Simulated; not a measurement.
## Data sheet: ZrRu (DFT)

ZrRu:
```cif
data_RuZr
_chemical_formula_sum 'Ru1 Zr1'
_space_group_name_H-M_alt 'P 1'
_space_group_IT_number 1
_cell_length_a 3.23245
_cell_length_b 3.23245
_cell_length_c 3.23245
_cell_angle_alpha 90.000
_cell_angle_beta 90.000
_cell_angle_gamma 90.000
loop_
_space_group_symop_operation_xyz
  'x, y, z'
loop_
_atom_site_label
_atom_site_type_symbol
_atom_site_fract_x
_atom_site_fract_y
_atom_site_fract_z
_atom_site_occupancy
Ru1 Ru 0.00000 0.00000 0.00000 1
Zr1 Zr 0.50000 0.50000 0.50000 1
```

Space group Pm-3m (No. 221), CsCl type; conventional cell a = 3.232 Å, b = 3.232 Å, c = 3.232 Å, α = 90.00°, β = 90.00°, γ = 90.00°.

Method: PBEsol in a plane-wave PAW code. The cell and atoms are relaxed at this level. Other levels are named where they apply.

### Cell and energy

```
Property                                                       Value
-----------------------------------------------------  -------------
Volume per atom                                             16.89 Å³
Density                                                   9.45 g/cm³
Formation energy from the elements (no fitted shifts)  -0.63 eV/atom
```

### Electronic structure

```
Item                                                                         Value
------------------------------------  --------------------------------------------
Electronic character                                             metallic (no gap)
Density of states at the Fermi level  0.25 states/eV per atom (mean over ±0.08 eV)
Gap with spin–orbit coupling                                       none (metallic)
```

### Mechanics

```
Item                                                                           Value
--------------------------------------------  --------------------------------------
Bulk modulus (Birch–Murnaghan fit)                                           200 GPa
Pressure derivative B′                                                           4.1
Elastic constants (relaxed ions, GPa)               C11 = 351, C12 = 122, C44 = 67.7
Mechanical stability                          stable (all eigenvalues of C positive)
Hill bulk and shear moduli                                          198 and 83.7 GPa
Young's modulus                                                              220 GPa
Poisson's ratio                                                                 0.31
Debye temperature from the elastic constants                                   386 K
```

### Phonons

```
Property                                       Result
-----------------------------  ----------------------
Highest zone-centre frequency                189 cm⁻¹
Zone-centre stability          no imaginary mode at Γ
```

Measured values beside these (the calculation is for a static lattice, so differences also hold thermal and zero-point effects unless the basis says static lattice):

```tsv
quantity	measured	PBEsol	basis and source
ΔH_f (eV/atom)	-0.71	-0.63	room temperature; 298 K; as given in Amanda Wang, Ryan Kingsbury, Matthew McDermott et al., Scientific Reports (2021), doi:10.1038/s41598-021-94550-5
```

The workflow started from an entry of the Crystallography Open Database (COD). Its standing as an ambient phase is unchecked. The cell was relaxed with PBEsol under the symmetry of its start. The run is not spin-polarised. As this level gives no gap, shear constants depend on the k-mesh and smearing (Fermi–Dirac, 0.1 eV here). As this level gives no gap, phonon frequencies hold no LO–TO term and depend on the k-mesh and smearing (Fermi–Dirac, 0.1 eV here). The references are the lowest solids computed at this level, not always the standard phases. Spin–orbit coupling is left out wherever it is not named.

Potentials: the later of the program's two PAW sets.
